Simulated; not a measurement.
**BSiHCl (doublet): relaxing a cheap start**

Where does this start of BSiHCl (doublet) end when it is relaxed?

Method: UKS PBE0/def2-TZVP; program: unnamed code, Gaussian basis.

## Step 1: Where the work starts

4 atoms, charge 0, spin multiplicity 2.

Atoms are counted from 1 here; the program's logs count them from 0.

Bond lengths: B1–Si2 1.844 Å, Si2–Cl3 2.078 Å, Si2–H4 1.471 Å. Angles: B1–Si2–Cl3 101.2°, B1–Si2–H4 159.5°, Cl3–Si2–H4 99.3°.

The start was built by rule and, where that kept it together, relaxed with GFN2-xTB. Sticks and bond lists go by distance. 

## Step 2: The run

The input, in.yaml:

```yaml
crystal:
  periodic: [false, false, false]
  atoms:
    - {symbol: B, position_ang: [-1.909324, -0.674891, -0.010275]}
    - {symbol: Si, position_ang: [-0.664124, 0.684796, 0.006943]}
    - {symbol: Cl, position_ang: [1.111580, -0.394941, -0.003029]}
    - {symbol: H, position_ang: [-0.113981, 2.049000, 0.023282]}
basis:
  gaussian: {orbitals: def2-TZVP}
magnetization: {spin_polarized: true, initial_magnetization: 1}
hamiltonian: {xc: pbe0}
relax: {f_tol: 0.004, max_steps: 80}
```

Started as:

```sh
> dft run in.yaml --threads 1 --pin off --events-out ev --progress --plain --max-ram 2176MiB
```

The program printed:

```text
Functional definition: PBE0
  name "PBE0"
  cite "Adamo & Barone, J. Chem. Phys. 110, 6158 (1999) doi:10.1063/1.478522"
  cite "Perdew, Burke & Ernzerhof, Phys. Rev. Lett. 77, 3865 (1996) doi:10.1103/PhysRevLett.77.3865"
  parent pbe
  parameter a = 0.25
  parameter kappa = 0.804
  parameter beta = 0.06672455060314922
  exchange = (1 - a)*pbe_x(kappa = kappa, mu = beta*pi^2/3) + a*exact_x
  correlation = pbe_c(beta = beta)
749 factors; their error is unknown
mean field evaluation 1: about -21079.7840 eV, gradient 9.9e0 eV
mean field evaluation 2: about -21079.6583 eV, gradient 1.0e1 eV
mean field evaluation 4: about -21080.5595 eV, gradient 6.4e-1 eV
mean field evaluation 8: about -21080.6332 eV, gradient 5.0e-2 eV
mean field evaluation 16: about -21080.7743 eV, gradient 4.4e-2 eV
mean field evaluation 32: about -21080.5633 eV, gradient 1.4e-1 eV
mean field evaluation 64: about -21080.6388 eV, gradient 7.4e-1 eV
mean field -21080.77417202 eV, -774.7041617596 hartree, gradient 1.6e-5 eV, S^2 1.277099; 9 other end points of the search recorded, 0 dependent functions left out
the calculation of the forces begins
reference -21080.77419981 eV, -774.7041627810 hartree; 19, 18 occupied and 92, 93 virtual orbitals, 749 factors
relax step   1: F+E_penalty+E_count = -21080.77417202 eV  Δ(F+E_penalty+E_count) = +0.000e0 eV  max|allowed force component| = 2.620e0 eV/Å  Δτ_max = 0.0000 Å  (267 SCF iters, accepted)
these checks for a lower state are left out or cut short: starts, cluster_reference, orbital_swaps, neighbouring_geometries, increment
749 factors; their error is unknown
mean field evaluation 96: about -21081.0039 eV, gradient 1.7e-5 eV
mean field -21081.01175349 eV, -774.7128927177 hartree, gradient 6.8e-6 eV, S^2 1.217735; 1 other end points of the search recorded, 0 dependent functions left out
the calculation of the forces begins
reference -21081.01178149 eV, -774.7128937468 hartree; 19, 18 occupied and 92, 93 virtual orbitals, 749 factors
relax step   2: F+E_penalty+E_count = -21081.01175349 eV  Δ(F+E_penalty+E_count) = -2.376e-1 eV  max|allowed force component| = 1.359e0 eV/Å  Δτ_max = 0.0820 Å  (105 SCF iters, accepted)
these checks for a lower state are left out or cut short: starts, cluster_reference, orbital_swaps, neighbouring_geometries, increment
749 factors; their error is unknown
mean field -21081.12633345 eV, -774.7171034538 hartree, gradient 1.1e-5 eV, S^2 1.143430; 1 other end points of the search recorded, 0 dependent functions left out
the calculation of the forces begins
reference -21081.12636140 eV, -774.7171044808 hartree; 19, 18 occupied and 92, 93 virtual orbitals, 749 factors
relax step   3: F+E_penalty+E_count = -21081.12633345 eV  Δ(F+E_penalty+E_count) = -1.146e-1 eV  max|allowed force component| = 3.756e-1 eV/Å  Δτ_max = 0.1822 Å  (107 SCF iters, accepted)
these checks for a lower state are left out or cut short: starts, cluster_reference, orbital_swaps, neighbouring_geometries, increment
749 factors; their error is unknown
mean field evaluation 128: about -21081.1447 eV, gradient 2.0e-5 eV
mean field -21081.14473658 eV, -774.7177797561 hartree, gradient 2.0e-5 eV, S^2 1.183971; 1 other end points of the search recorded, 0 dependent functions left out
the calculation of the forces begins
reference -21081.14476452 eV, -774.7177807828 hartree; 19, 18 occupied and 92, 93 virtual orbitals, 749 factors
relax step   4: F+E_penalty+E_count = -21081.14473658 eV  Δ(F+E_penalty+E_count) = -1.840e-2 eV  max|allowed force component| = 1.592e-1 eV/Å  Δτ_max = 0.0460 Å  (128 SCF iters, accepted)
these checks for a lower state are left out or cut short: starts, cluster_reference, orbital_swaps, neighbouring_geometries, increment
749 factors; their error is unknown
mean field -21081.15671804 eV, -774.7182200669 hartree, gradient 1.8e-5 eV, S^2 1.226160; 1 other end points of the search recorded, 0 dependent functions left out
the calculation of the forces begins
reference -21081.15674611 eV, -774.7182210984 hartree; 19, 18 occupied and 92, 93 virtual orbitals, 749 factors
relax step   5: F+E_penalty+E_count = -21081.15671804 eV  Δ(F+E_penalty+E_count) = -1.198e-2 eV  max|allowed force component| = 1.510e-1 eV/Å  Δτ_max = 0.0661 Å  (122 SCF iters, accepted)
these checks for a lower state are left out or cut short: starts, cluster_reference, orbital_swaps, neighbouring_geometries, increment
749 factors; their error is unknown
mean field evaluation 160: about -21081.0731 eV, gradient 8.4e-2 eV
mean field -21081.15813711 eV, -774.7182722164 hartree, gradient 2.8e-5 eV, S^2 1.223900; 1 other end points of the search recorded, 0 dependent functions left out
the calculation of the forces begins
reference -21081.15816532 eV, -774.7182732532 hartree; 19, 18 occupied and 92, 93 virtual orbitals, 749 factors
relax step   6: F+E_penalty+E_count = -21081.15813711 eV  Δ(F+E_penalty+E_count) = -1.419e-3 eV  max|allowed force component| = 1.969e-1 eV/Å  Δτ_max = 0.0523 Å  (107 SCF iters, accepted)
these checks for a lower state are left out or cut short: starts, cluster_reference, orbital_swaps, neighbouring_geometries, increment
749 factors; their error is unknown
mean field -21081.15920837 eV, -774.7183115846 hartree, gradient 1.8e-5 eV, S^2 1.224624; 1 other end points of the search recorded, 0 dependent functions left out
the calculation of the forces begins
reference -21081.15923657 eV, -774.7183126208 hartree; 19, 18 occupied and 92, 93 virtual orbitals, 749 factors
relax step   7: F+E_penalty+E_count = -21081.15920837 eV  Δ(F+E_penalty+E_count) = -1.071e-3 eV  max|allowed force component| = 2.514e-2 eV/Å  Δτ_max = 0.0127 Å  (109 SCF iters, accepted)
these checks for a lower state are left out or cut short: starts, cluster_reference, orbital_swaps, neighbouring_geometries, increment
749 factors; their error is unknown
mean field evaluation 192: about -21081.1459 eV, gradient 2.1e-4 eV
mean field -21081.15928946 eV, -774.7183145647 hartree, gradient 1.4e-5 eV, S^2 1.226926; 1 other end points of the search recorded, 0 dependent functions left out
the calculation of the forces begins
reference -21081.15931765 eV, -774.7183156007 hartree; 19, 18 occupied and 92, 93 virtual orbitals, 749 factors
relax step   8: F+E_penalty+E_count = -21081.15928946 eV  Δ(F+E_penalty+E_count) = -8.109e-5 eV  max|allowed force component| = 5.445e-3 eV/Å  Δτ_max = 0.0045 Å  (100 SCF iters, accepted)
these checks for a lower state are left out or cut short: starts, cluster_reference, orbital_swaps, neighbouring_geometries, increment
749 factors; their error is unknown
mean field -21081.15929039 eV, -774.7183145988 hartree, gradient 8.0e-6 eV, S^2 1.226736; 1 other end points of the search recorded, 0 dependent functions left out
the calculation of the forces begins
reference -21081.15931858 eV, -774.7183156348 hartree; 19, 18 occupied and 92, 93 virtual orbitals, 749 factors
relax step   9: F+E_penalty+E_count = -21081.15929039 eV  Δ(F+E_penalty+E_count) = -9.290e-7 eV  max|allowed force component| = 2.104e-4 eV/Å  Δτ_max = 0.0004 Å  (99 SCF iters, accepted)
749 factors; their error is unknown
mean field evaluation 224: about -21081.0486 eV, gradient 7.1e-2 eV
mean field evaluation 256: about -21081.1593 eV, gradient 8.0e-6 eV
mean field -21081.15929039 eV, -774.7183145988 hartree, gradient 8.0e-6 eV, S^2 1.226736; 8 other end points of the search recorded, 0 dependent functions left out
the calculation of the forces begins
reference -21081.15931858 eV, -774.7183156348 hartree; 19, 18 occupied and 92, 93 virtual orbitals, 749 factors
Total energy: -21081.15931858 eV, -774.7183156348 hartree
Atom 0 at    -2.210712    -0.477777    -0.008424 Å, force    -0.000114    -0.000051    -0.000001 eV/Å
Atom 1 at    -0.458229     0.499012     0.005094 Å, force    -0.000185    -0.000156    -0.000002 eV/Å
Atom 2 at     1.407116    -0.338604    -0.001989 Å, force     0.000190    -0.000004     0.000000 eV/Å
Atom 3 at    -0.314024     1.981333     0.022240 Å, force     0.000109     0.000210     0.000003 eV/Å
Dipole moment:     0.251954     0.282732     0.003571 e Å
```

Wall time 2.2 min (1 thread of Arm Neoverse V1, shared host); peak memory 0.31 GiB.

Relaxation path:

| step | energy from step 1 (eV) | largest force component (eV/Å) |
| --- | --- | --- |
| 1 | 0.0000 | 2.6196 |
| 2 | -0.2376 | 1.3595 |
| 3 | -0.3522 | 0.3756 |
| 4 | -0.3706 | 0.1592 |
| 5 | -0.3825 | 0.1510 |
| 6 | -0.3840 | 0.1969 |
| 7 | -0.3850 | 0.0251 |
| 8 | -0.3851 | 0.0054 |
| 9 | -0.3851 | 0.0002 |

Close pairs (by a distance rule), those that changed most:

| bond | before (Å) | after (Å) | change (Å) |
| --- | --- | --- | --- |
| B1–Si2 | 1.844 | 2.006 | +0.163 |
| Si2–Cl3 | 2.078 | 2.045 | -0.033 |
| Si2–H4 | 1.471 | 1.489 | +0.018 |

Mulliken charges at the end point, from the report:

| atom | value (e) |
| --- | --- |
| B1 | -0.10 |
| Si2 | 0.26 |
| Cl3 | -0.18 |
| H4 | 0.03 |

At the end: Bond lengths: B1–Si2 2.006 Å, Si2–Cl3 2.045 Å, Si2–H4 1.489 Å. Angles: B1–Si2–Cl3 126.7°, B1–Si2–H4 124.7°, Cl3–Si2–H4 108.6°.

## Step 3: Outcome

```
                  quantity           value
                     steps               9
             energy gained        0.385 eV
shift from the start (rms)         0.292 Å
              total energy  -21081.1593 eV
             dipole moment          1.82 D
                      ⟨S²⟩           1.227
```

In words: The bonds of the start are those of the end. B1–Si2 went from 1.844 to 2.006 Å. The determinant is spin-contaminated (excess 0.48). No vibrations were run, so this is a stationary point, not a proven minimum, and this spin need not be the ground state's.
